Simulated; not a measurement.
# BO (doublet): PBE, r2SCAN, PBE0, B3LYP, wB97M-V, B2PLYP, RPA-PBE over vertical spin and charge gaps, cc-pVTZ, part 2 of 3

Gaussian basis; cc-pVTZ, all electrons in the functionals, frozen cores in the correlation of double hybrids and RPA. Earlier steps stand in the parts before.

## 13. PBE0, charge 1, triplet

in.yaml reads:

```yaml
crystal:
  periodic: [false, false, false]
  atoms:
    - {symbol: B, position_ang: [0.000000, 0.000000, 0.000000]}
    - {symbol: O, position_ang: [0.000000, 0.000000, 1.200581]}
basis:
  gaussian: {orbitals: cc-pVTZ}
total_charge: 1
magnetization: {spin_polarized: true, initial_magnetization: 2}
hamiltonian: {xc: {name: PBE0}}
output: {orbitals: {seedname: orbitals}}
```

Run with:

```bash
$ dft run in.yaml --threads 1 --pin off --events-out ev --progress --plain --max-ram 2393MiB
```

The program printed (excerpt; [...] marks lines left out):

```text
Functional definition: PBE0
  name "PBE0"
  cite "Adamo & Barone, J. Chem. Phys. 110, 6158 (1999) doi:10.1063/1.478522"
  cite "Perdew, Burke & Ernzerhof, Phys. Rev. Lett. 77, 3865 (1996) doi:10.1103/PhysRevLett.77.3865"
  parent pbe
[...]
379 factors; their error is unknown
[...]
mean field -2705.84451560 eV, -99.4379518609 hartree, gradient 2.0e-5 eV, S^2 2.002377; 0 other end points of the search recorded, 0 dependent functions left out
reference -2705.84453580 eV, -99.4379526035 hartree; 7, 5 occupied and 53, 55 virtual orbitals, 379 factors
Total energy: -2705.84453580 eV, -99.4379526035 hartree
```

Wall time 0.57 s (1 thread of Arm Neoverse V2, shared host).

From the report: ⟨S²⟩ of the determinant 2.002 (pure triplet: 2.00).

From charge 0, doublet: +317.1 kcal/mol.

## 14. B3LYP, charge 0, doublet

in.yaml reads:

```yaml
crystal:
  periodic: [false, false, false]
  atoms:
    - {symbol: B, position_ang: [0.000000, 0.000000, 0.000000]}
    - {symbol: O, position_ang: [0.000000, 0.000000, 1.200581]}
basis:
  gaussian: {orbitals: cc-pVTZ}
magnetization: {spin_polarized: true, initial_magnetization: 1}
hamiltonian: {xc: {name: B3LYP}}
```

The command is unchanged.

The program printed (excerpt; [...] marks lines left out):

```text
Functional definition: B3LYP
  name "B3LYP"
  cite "Stephens, Devlin, Chabalowski & Frisch, J. Phys. Chem. 98, 11623 (1994) doi:10.1021/j100096a001"
  cite "Becke, Phys. Rev. A 38, 3098 (1988) doi:10.1103/PhysRevA.38.3098"
  cite "Lee, Yang & Parr, Phys. Rev. B 37, 785 (1988) doi:10.1103/PhysRevB.37.785"
  cite "Vosko, Wilk & Nusair, Can. J. Phys. 58, 1200 (1980) doi:10.1139/p80-159"
[...]
379 factors; their error is unknown
[...]
mean field -2722.92586875 eV, -100.0656800111 hartree, gradient 4.9e-5 eV, S^2 0.757026; 0 other end points of the search recorded, 0 dependent functions left out
reference -2722.92602329 eV, -100.0656856905 hartree; 7, 6 occupied and 53, 54 virtual orbitals, 379 factors
Total energy: -2722.92602329 eV, -100.0656856905 hartree
```

Wall time 0.63 s (1 thread of Arm Neoverse V2, shared host).

From the report: ⟨S²⟩ of the determinant 0.757 (pure doublet: 0.75).

## 15. B3LYP, charge 0, quartet

in.yaml: that of step 14 with these lines changed.

```diff
@@ -7,3 +7,3 @@
   gaussian: {orbitals: cc-pVTZ}
-magnetization: {spin_polarized: true, initial_magnetization: 1}
+magnetization: {spin_polarized: true, initial_magnetization: 3}
 hamiltonian: {xc: {name: B3LYP}}
```

Launched as before.

The program printed (excerpt; [...] marks lines left out):

```text
Functional definition: B3LYP
  name "B3LYP"
  cite "Stephens, Devlin, Chabalowski & Frisch, J. Phys. Chem. 98, 11623 (1994) doi:10.1021/j100096a001"
  cite "Becke, Phys. Rev. A 38, 3098 (1988) doi:10.1103/PhysRevA.38.3098"
  cite "Lee, Yang & Parr, Phys. Rev. B 37, 785 (1988) doi:10.1103/PhysRevB.37.785"
  cite "Vosko, Wilk & Nusair, Can. J. Phys. 58, 1200 (1980) doi:10.1139/p80-159"
[...]
379 factors; their error is unknown
[...]
mean field -2716.01679009 eV, -99.8117760535 hartree, gradient 4.0e-5 eV, S^2 3.752397; 4 other end points of the search recorded, 0 dependent functions left out
reference -2716.01695540 eV, -99.8117821286 hartree; 8, 5 occupied and 52, 55 virtual orbitals, 379 factors
Total energy: -2716.01695540 eV, -99.8117821286 hartree
```

Wall time 2.3 s (1 thread of Arm Neoverse V2, shared host).

From the report: ⟨S²⟩ of the determinant 3.752 (pure quartet: 3.75).

From charge 0, doublet: +159.3 kcal/mol.

## 16. B3LYP, charge 1, singlet

in.yaml: that of step 15 with these lines changed.

```diff
@@ -7,3 +7,4 @@
   gaussian: {orbitals: cc-pVTZ}
-magnetization: {spin_polarized: true, initial_magnetization: 3}
+total_charge: 1
+magnetization: {spin_polarized: true, initial_magnetization: 0}
 hamiltonian: {xc: {name: B3LYP}}
```

The command is unchanged.

The program printed (excerpt; [...] marks lines left out):

```text
Functional definition: B3LYP
  name "B3LYP"
  cite "Stephens, Devlin, Chabalowski & Frisch, J. Phys. Chem. 98, 11623 (1994) doi:10.1021/j100096a001"
  cite "Becke, Phys. Rev. A 38, 3098 (1988) doi:10.1103/PhysRevA.38.3098"
  cite "Lee, Yang & Parr, Phys. Rev. B 37, 785 (1988) doi:10.1103/PhysRevB.37.785"
  cite "Vosko, Wilk & Nusair, Can. J. Phys. 58, 1200 (1980) doi:10.1139/p80-159"
[...]
379 factors; their error is unknown
[...]
mean field -2709.71545622 eV, -99.5802063050 hartree, gradient 1.7e-6 eV, S^2 0.001790; 5 other end points of the search recorded, 0 dependent functions left out
reference -2709.71561264 eV, -99.5802120533 hartree; 6, 6 occupied and 54, 54 virtual orbitals, 379 factors
Total energy: -2709.71561264 eV, -99.5802120533 hartree
```

It took 3.1 s on 1 thread of Arm Neoverse V2, shared host.

From the report: ⟨S²⟩ of the determinant 0.002 (pure singlet: 0.00).

From charge 0, doublet: +304.6 kcal/mol.

## 17. B3LYP, charge 1, triplet

in.yaml: that of step 16 with these lines changed.

```diff
@@ -8,3 +8,3 @@
 total_charge: 1
-magnetization: {spin_polarized: true, initial_magnetization: 0}
+magnetization: {spin_polarized: true, initial_magnetization: 2}
 hamiltonian: {xc: {name: B3LYP}}
```

The command is unchanged.

The program printed (excerpt; [...] marks lines left out):

```text
Functional definition: B3LYP
  name "B3LYP"
  cite "Stephens, Devlin, Chabalowski & Frisch, J. Phys. Chem. 98, 11623 (1994) doi:10.1021/j100096a001"
  cite "Becke, Phys. Rev. A 38, 3098 (1988) doi:10.1103/PhysRevA.38.3098"
  cite "Lee, Yang & Parr, Phys. Rev. B 37, 785 (1988) doi:10.1103/PhysRevB.37.785"
  cite "Vosko, Wilk & Nusair, Can. J. Phys. 58, 1200 (1980) doi:10.1139/p80-159"
[...]
379 factors; their error is unknown
[...]
mean field -2709.02918250 eV, -99.5549862110 hartree, gradient 1.3e-5 eV, S^2 2.001667; 0 other end points of the search recorded, 0 dependent functions left out
reference -2709.02933530 eV, -99.5549918261 hartree; 7, 5 occupied and 53, 55 virtual orbitals, 379 factors
Total energy: -2709.02933530 eV, -99.5549918261 hartree
```

Wall time 0.69 s (1 thread of Arm Neoverse V2, shared host).

From the report: ⟨S²⟩ of the determinant 2.002 (pure triplet: 2.00).

From charge 0, doublet: +320.5 kcal/mol.

## 18. wB97M-V, charge 0, doublet

in.yaml reads:

```yaml
crystal:
  periodic: [false, false, false]
  atoms:
    - {symbol: B, position_ang: [0.000000, 0.000000, 0.000000]}
    - {symbol: O, position_ang: [0.000000, 0.000000, 1.200581]}
basis:
  gaussian: {orbitals: cc-pVTZ}
magnetization: {spin_polarized: true, initial_magnetization: 1}
hamiltonian: {xc: {name: wB97M-V}}
output: {forces: true, orbitals: {seedname: orbitals}}
```

The command is unchanged.

The program printed:

```text
Functional definition: wB97M-V
  name "wB97M-V"
  cite "Mardirossian & Head-Gordon, J. Chem. Phys. 144, 214110 (2016) doi:10.1063/1.4952647"
  cite "Becke, J. Chem. Phys. 107, 8554 (1997) doi:10.1063/1.475007"
  cite "Vydrov & Van Voorhis, J. Chem. Phys. 133, 244103 (2010) doi:10.1063/1.3521275"
  # Of w^i u^j: cxij and so on, Table III.
  parameter omega = 0.3/bohr
  parameter cx = 0.15
  parameter cx01 = 1.007
  parameter cx10 = 0.259
  parameter css00 = 0.443
  parameter css04 = -1.437
  parameter css10 = -4.535
  parameter css20 = -3.390
  parameter css43 = 4.278
  parameter cos00 = 1.000
  parameter cos10 = 1.358
  parameter cos20 = 2.924
  parameter cos21 = -8.812
  parameter cos60 = -1.390
  parameter cos61 = 9.142
  parameter b = 6.0
  parameter c = 0.01
  gx(w, u) = 1 - cx + cx01*u + cx10*w
  gss(w, u) = css00 + css04*u^4 + css10*w + css20*w^2 + css43*w^4*u^3
  gos(w, u) = cos00 + cos10*w + (cos20 + cos21*u)*w^2 + (cos60 + cos61*u)*w^6
  exchange = spin_sum(e_x_unif_sr(omega)*gx(b97_w, b97_u_x)) + cx*exact_x_sr(omega) + exact_x_lr(omega)
  correlation = spin_sum(e_c_pw_mod_same_spin*gss(b97_w, b97_u_same))
      + integral(e_c_pw_mod_opposite_spin*gos(b97_w_opposite, b97_u_opposite)) + vv10(b, c)
379 factors; their error is unknown
66 factors; integrals over basis functions are off by at most 1.5e-4 eV
mean field evaluation 1: about -2716.5268 eV, gradient 3.8e1 eV
mean field evaluation 2: about -2704.5307 eV, gradient 7.0e1 eV
mean field evaluation 4: about -2721.9456 eV, gradient 1.1e0 eV
mean field evaluation 8: about -2721.9826 eV, gradient 9.7e-2 eV
mean field evaluation 16: about -2721.9828 eV, gradient 2.7e-5 eV
mean field -2721.98277346 eV, -100.0310218983 hartree, gradient 2.7e-5 eV, S^2 0.758114; 0 other end points of the search recorded, 0 dependent functions left out
the calculation of the forces begins
reference -2721.98280358 eV, -100.0310230055 hartree; 7, 6 occupied and 53, 54 virtual orbitals, 379 factors
Total energy: -2721.98280358 eV, -100.0310230055 hartree
Atom 0 at     0.000000     0.000000     0.000000 Å, force     0.000000    -0.000000    -0.117837 eV/Å
Atom 1 at     0.000000     0.000000     1.200581 Å, force     0.000000     0.000000     0.117837 eV/Å
Dipole moment:    -0.000000    -0.000000    -0.486259 e Å
```

It took 2 s on 1 thread of Arm Neoverse V2, shared host.

From the report: ⟨S²⟩ of the determinant 0.758 (pure doublet: 0.75).

## 19. wB97M-V, charge 0, quartet

in.yaml: that of step 18 with these lines changed.

```diff
@@ -7,3 +7,3 @@
   gaussian: {orbitals: cc-pVTZ}
-magnetization: {spin_polarized: true, initial_magnetization: 1}
+magnetization: {spin_polarized: true, initial_magnetization: 3}
 hamiltonian: {xc: {name: wB97M-V}}
```

The command is unchanged.

The program printed:

```text
Functional definition: wB97M-V
  name "wB97M-V"
  cite "Mardirossian & Head-Gordon, J. Chem. Phys. 144, 214110 (2016) doi:10.1063/1.4952647"
  cite "Becke, J. Chem. Phys. 107, 8554 (1997) doi:10.1063/1.475007"
  cite "Vydrov & Van Voorhis, J. Chem. Phys. 133, 244103 (2010) doi:10.1063/1.3521275"
  # Of w^i u^j: cxij and so on, Table III.
  parameter omega = 0.3/bohr
  parameter cx = 0.15
  parameter cx01 = 1.007
  parameter cx10 = 0.259
  parameter css00 = 0.443
  parameter css04 = -1.437
  parameter css10 = -4.535
  parameter css20 = -3.390
  parameter css43 = 4.278
  parameter cos00 = 1.000
  parameter cos10 = 1.358
  parameter cos20 = 2.924
  parameter cos21 = -8.812
  parameter cos60 = -1.390
  parameter cos61 = 9.142
  parameter b = 6.0
  parameter c = 0.01
  gx(w, u) = 1 - cx + cx01*u + cx10*w
  gss(w, u) = css00 + css04*u^4 + css10*w + css20*w^2 + css43*w^4*u^3
  gos(w, u) = cos00 + cos10*w + (cos20 + cos21*u)*w^2 + (cos60 + cos61*u)*w^6
  exchange = spin_sum(e_x_unif_sr(omega)*gx(b97_w, b97_u_x)) + cx*exact_x_sr(omega) + exact_x_lr(omega)
  correlation = spin_sum(e_c_pw_mod_same_spin*gss(b97_w, b97_u_same))
      + integral(e_c_pw_mod_opposite_spin*gos(b97_w_opposite, b97_u_opposite)) + vv10(b, c)
379 factors; their error is unknown
66 factors; integrals over basis functions are off by at most 1.5e-4 eV
mean field evaluation 1: about -2713.5221 eV, gradient 1.4e1 eV
mean field evaluation 2: about -2714.0804 eV, gradient 1.0e1 eV
mean field evaluation 4: about -2714.4613 eV, gradient 5.1e-1 eV
mean field evaluation 8: about -2714.4632 eV, gradient 8.7e-2 eV
mean field evaluation 16: about -2714.4633 eV, gradient 8.2e-5 eV
mean field evaluation 32: about -2714.4632 eV, gradient 8.1e-2 eV
mean field -2714.93204572 eV, -99.7719124332 hartree, gradient 4.8e-5 eV, S^2 3.752367; 3 other end points of the search recorded, 0 dependent functions left out
the calculation of the forces begins
reference -2714.93207362 eV, -99.7719134584 hartree; 8, 5 occupied and 52, 55 virtual orbitals, 379 factors
Total energy: -2714.93207362 eV, -99.7719134584 hartree
Atom 0 at     0.000000     0.000000     0.000000 Å, force     0.000000    -0.000000   -13.666298 eV/Å
Atom 1 at     0.000000     0.000000     1.200581 Å, force     0.000000     0.000000    13.666298 eV/Å
Dipole moment:     0.000000    -0.000000     0.038860 e Å
```

It took 7.5 s on 1 thread of Arm Neoverse V2, shared host.

From the report: ⟨S²⟩ of the determinant 3.752 (pure quartet: 3.75).

From charge 0, doublet: +162.6 kcal/mol.

## 20. wB97M-V, charge 1, singlet

in.yaml reads:

```yaml
crystal:
  periodic: [false, false, false]
  atoms:
    - {symbol: B, position_ang: [0.000000, 0.000000, 0.000000]}
    - {symbol: O, position_ang: [0.000000, 0.000000, 1.200581]}
basis:
  gaussian: {orbitals: cc-pVTZ}
total_charge: 1
magnetization: {spin_polarized: true, initial_magnetization: 0}
hamiltonian: {xc: {name: wB97M-V}}
output: {orbitals: {seedname: orbitals}}
```

Same command.

The program printed (excerpt; [...] marks lines left out):

```text
Functional definition: wB97M-V
  name "wB97M-V"
  cite "Mardirossian & Head-Gordon, J. Chem. Phys. 144, 214110 (2016) doi:10.1063/1.4952647"
  cite "Becke, J. Chem. Phys. 107, 8554 (1997) doi:10.1063/1.475007"
  cite "Vydrov & Van Voorhis, J. Chem. Phys. 133, 244103 (2010) doi:10.1063/1.3521275"
  # Of w^i u^j: cxij and so on, Table III.
[...]
  gx(w, u) = 1 - cx + cx01*u + cx10*w
[...]
      + integral(e_c_pw_mod_opposite_spin*gos(b97_w_opposite, b97_u_opposite)) + vv10(b, c)
379 factors; their error is unknown
66 factors; integrals over basis functions are off by at most 1.5e-4 eV
[...]
mean field -2709.02915994 eV, -99.5549853820 hartree, gradient 1.4e-5 eV, S^2 0.000000; 1 other end points of the search recorded, 0 dependent functions left out
reference -2709.02919243 eV, -99.5549865760 hartree; 6, 6 occupied and 54, 54 virtual orbitals, 379 factors
Total energy: -2709.02919243 eV, -99.5549865760 hartree
```

Wall time 4.2 s (1 thread of Arm Neoverse V2, shared host).

From the report: ⟨S²⟩ of the determinant 0.000 (pure singlet: 0.00).

From charge 0, doublet: +298.7 kcal/mol.

## 21. wB97M-V, charge 1, triplet

in.yaml: that of step 20 with these lines changed.

```diff
@@ -8,3 +8,3 @@
 total_charge: 1
-magnetization: {spin_polarized: true, initial_magnetization: 0}
+magnetization: {spin_polarized: true, initial_magnetization: 2}
 hamiltonian: {xc: {name: wB97M-V}}
```

Same command.

The program printed (excerpt; [...] marks lines left out):

```text
Functional definition: wB97M-V
  name "wB97M-V"
  cite "Mardirossian & Head-Gordon, J. Chem. Phys. 144, 214110 (2016) doi:10.1063/1.4952647"
  cite "Becke, J. Chem. Phys. 107, 8554 (1997) doi:10.1063/1.475007"
  cite "Vydrov & Van Voorhis, J. Chem. Phys. 133, 244103 (2010) doi:10.1063/1.3521275"
  # Of w^i u^j: cxij and so on, Table III.
[...]
  gx(w, u) = 1 - cx + cx01*u + cx10*w
[...]
      + integral(e_c_pw_mod_opposite_spin*gos(b97_w_opposite, b97_u_opposite)) + vv10(b, c)
379 factors; their error is unknown
66 factors; integrals over basis functions are off by at most 1.5e-4 eV
[...]
mean field -2708.23022420 eV, -99.5256250350 hartree, gradient 7.7e-5 eV, S^2 2.001481; 0 other end points of the search recorded, 0 dependent functions left out
reference -2708.23025061 eV, -99.5256260057 hartree; 7, 5 occupied and 53, 55 virtual orbitals, 379 factors
Total energy: -2708.23025061 eV, -99.5256260057 hartree
```

It took 3.8 s on 1 thread of Arm Neoverse V2, shared host.

From the report: ⟨S²⟩ of the determinant 2.001 (pure triplet: 2.00).

From charge 0, doublet: +317.1 kcal/mol.

(Part 2 of 3 ends here.)
